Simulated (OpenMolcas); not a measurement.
# M06-2X/pcseg-0 run of HF (hydrogen fluoride)

Wanted: a single-point energy of HF (hydrogen fluoride). 

Program for the calculation: OpenMolcas 26.06.

### 1 The molecule

The species is HF (2 atoms), meant as a singlet with charge 0. As SMILES, `F`. The shape is that of a PBE0-D4/def2-TZVP optimisation.

Bond lengths: F1–H2 0.920 Å.

### 2 The energy at M06-2X/pcseg-0

The input, mol.input:

```
&GATEWAY
  BasLib = $CurrDir
  Coord
  2
  bohr
  F     -0.73699319     0.27325440    -0.37114221
  H      0.73699319    -0.27325440     0.37114221
  Basis = pcseg-0
  Group = NoSym

&SEWARD
  GridInput
  Grid=UltraFine
  End of Grid

&SCF
  KSDFT = M062X
  Thresholds = 1e-10 1e-07 1e-07 1e-05
  PrOrbitals = 1 1
```

The basis set pcseg-0 is read from a file made from the Basis Set Exchange's data (not shown).

Run with:

```
$ export MOLCAS_MEM=1860
$ pymolcas mol.input > mol.log
```

What values should one expect? Wanted: total energy; dipole moment; HOMO energy; LUMO energy; HOMO–LUMO gap.

**Answer.** As computed:

At M06-2X/pcseg-0:

| quantity | value |
| --- | --- |
| total energy | -100.08606 Eh |
| dipole moment | 2.16 D |
| HOMO energy | -13.06 eV |
| LUMO energy | 2.63 eV |
| HOMO–LUMO gap | 15.68 eV |

In words: The measured dipole moment is 1.82 D (NIST CCCBDB); the computed value is 0.34 D (19 %) too high.

**Sources of the measured values.**

From NIST CCCBDB, for the gas: dipole moment 1.82 D.

Time and hardware: the OpenMolcas run behind this (2 atoms in its input) took 2.5 s on one thread of Arm Neoverse V1. The host was shared with other jobs, which can slow a run.
